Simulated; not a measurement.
## Si₂W, first-principles data

Si2W:
```
Si2W
1.0
   -1.61452     1.61452     3.93370
    1.61452    -1.61452     3.93370
    1.61452     1.61452    -3.93370
W Si
1 2
Cartesian
  0.00000   0.00000   0.00000
  0.00000   0.00000   2.63216
  0.00000   0.00000   5.23524
```

Space group I4/mmm (No. 139), MoSi2 or CaC2 type; conventional cell a = 3.2290 Å, b = 3.2290 Å, c = 7.8674 Å, α = 90.00°, β = 90.00°, γ = 90.00°.

Method: PBE (plane waves, PAW). Geometry: relaxed at this level of theory. Other levels are named where they apply.

Cell and energy:

```
Quantity                                                      Result
-----------------------------------------------------  -------------
Volume per atom                                             13.67 Å³
Density                                                   9.72 g/cm³
Formation energy from the elements (no fitted shifts)  -0.34 eV/atom
```

Electronic structure:

```
Quantity                                                                    Result
------------------------------------  --------------------------------------------
Electronic character                                             metallic (no gap)
Density of states at the Fermi level  0.07 states/eV per atom (mean over ±0.08 eV)
```

Mechanics:

```
Quantity                              Value
----------------------------------  -------
Bulk modulus (Birch–Murnaghan fit)  217 GPa
Pressure derivative B′                  4.4
```

Measured values beside these (the calculation is for a static lattice, so differences also hold thermal and zero-point effects unless the basis says static lattice):

| quantity | measured | PBE | basis and source |
|---|---|---|---|
| a (Å) | 3.214 | 3.229 | temperature not stated; as given in Orest Pavlosiuk, Przemysław Wojciech Swatek, Jian-Ping Wang et al., Physical review. B. (2022), arXiv:2202.05362 |
| c (Å) | 7.831 | 7.867 | temperature not stated; as given in Orest Pavlosiuk, Przemysław Wojciech Swatek, Jian-Ping Wang et al., Physical review. B. (2022), arXiv:2202.05362 |
| ΔH_f (eV/atom) | -0.28 | -0.34 | room temperature; 298 K; as given in Amanda Wang, Ryan Kingsbury, Matthew McDermott et al., Scientific Reports (2021), doi:10.1038/s41598-021-94550-5 |

The cell was relaxed with PBE under the symmetry of its start. No spin polarisation was allowed. The references are the lowest solids computed at this level, not always the standard phases. Spin–orbit coupling is left out wherever it is not named.

Potentials: the later of the program's two PAW sets.
